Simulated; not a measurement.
1T (CdI2-type) ZrS₂ was calculated with PBE-D3(BJ) (plane waves, PAW).

Run with plane-wave cutoff 520 eV, 12×12×6 k mesh (along the axes of the cell as run), Fermi–Dirac smearing 0.01 eV, scalar-relativistic PAW data made under PBE.

Cell (relaxed at this level):

```cif
data_S2Zr
_chemical_formula_sum 'Zr1 S2'
_space_group_name_H-M_alt 'P-3m1'
_space_group_IT_number 164
_space_group_name_Hall '-P 3 2"'
_cell_length_a 3.63460
_cell_length_b 3.63460
_cell_length_c 5.71986
_cell_angle_alpha 90.000
_cell_angle_beta 90.000
_cell_angle_gamma 120.000
loop_
_atom_site_label
_atom_site_type_symbol
_atom_site_symmetry_multiplicity
_atom_site_Wyckoff_symbol
_atom_site_fract_x
_atom_site_fract_y
_atom_site_fract_z
_atom_site_occupancy
Zr1 Zr 1 a 0.00000 0.00000 0.00000 1
S1 S 2 d 0.33333 0.66667 0.25534 1
```

Task: Give the computed bulk modulus B0, band gap and smallest direct gap on the k points sampled.

Result: 
* **bulk modulus B0**: 33.1 GPa
* **band gap**: 0.66 eV
* **smallest direct gap on the k points sampled**: 1.41 eV

Measured, for comparison: band gap 1.7 eV (temperature not stated, no zero-point or thermal correction, fundamental, indirect, our sources range from 1.68 to 1.78; as tabulated in Rybak et al. (2022), arXiv:2210.12074).

Note: the bulk modulus comes from volumes at which shape and atoms were relaxed.

Spin–orbit coupling is not included.

Computing time: very roughly 4 core-minutes.
